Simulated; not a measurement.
# Property card for TiAl

TiAl:
```
CELL_PARAMETERS angstrom
      2.81002     0.00000     0.00000
      0.00000     2.81002     0.00000
      0.00000     0.00000     4.06613
ATOMIC_POSITIONS crystal
  Al 0.50000 0.50000 0.50000
  Ti 0.00000 0.00000 0.00000
```

Space group P4/mmm (No. 123), L1₀ or tetragonal B2; conventional cell a = 2.8100 Å, b = 2.8100 Å, c = 4.0661 Å, α = 90.00°, β = 90.00°, γ = 90.00°.

Method: r²SCAN (plane waves, PAW). Geometry: relaxed at this level of theory. Other levels are named where they apply.

Cell and energy:

- Volume per atom = 16.05 Å³
- Density = 3.87 g/cm³
- Formation energy from the elements (no fitted shifts) = -0.45 eV/atom

Electronic structure:

* **Electronic character**: metallic (no gap)
* **Density of states at the Fermi level**: 0.78 states/eV per atom (mean over ±0.08 eV)

Mechanics:

- Bulk modulus (Birch–Murnaghan fit): 121 GPa
- Pressure derivative B′: 3.9
- Elastic constants (relaxed ions, GPa): C11 = 213, C12 = 62.8, C13 = 88.4, C33 = 185, C44 = 124, C66 = 47.6
- Mechanical stability: stable (all eigenvalues of C positive)
- Hill bulk and shear moduli: 121 and 77.1 GPa
- Young's modulus: 191 GPa
- Poisson's ratio: 0.24
- Debye temperature from the elastic constants: 584 K

Phonons:

- Highest zone-centre frequency: 313 cm⁻¹
- Zone-centre stability: no imaginary mode at Γ

Charges:

Bader charges: Al -0.77, Ti +0.77 e

Measured values beside these (the calculation is for a static lattice, so differences also hold thermal and zero-point effects unless the basis says static lattice):

| quantity | measured | r²SCAN | basis and source |
|---|---|---|---|
| c (Å) | 4.077 | 4.066 | temperature not stated; as given in Rajendra R. Zope, Y. Mishin, Physical review. B, Condensed matter (2003), arXiv:cond-mat/0306298 |
| ΔH_f (eV/atom) | -0.38 | -0.45 | temperature not stated; as given in Rajendra R. Zope, Y. Mishin, Physical review. B, Condensed matter (2003), arXiv:cond-mat/0306298 |

The r²SCAN relaxation kept the symmetry of its start. The run is not spin-polarised. As this level gives no gap, shear constants depend on the k-mesh and smearing (Fermi–Dirac, 0.1 eV here). As this level gives no gap, phonon frequencies hold no LO–TO term and depend on the k-mesh and smearing (Fermi–Dirac, 0.1 eV here). Axis ratios of metals converge slowly with the k-mesh, so a and c are less sure than the volume. The references are the lowest solids computed at this level, not always the standard phases.

Potentials: the later of the program's two PAW sets.
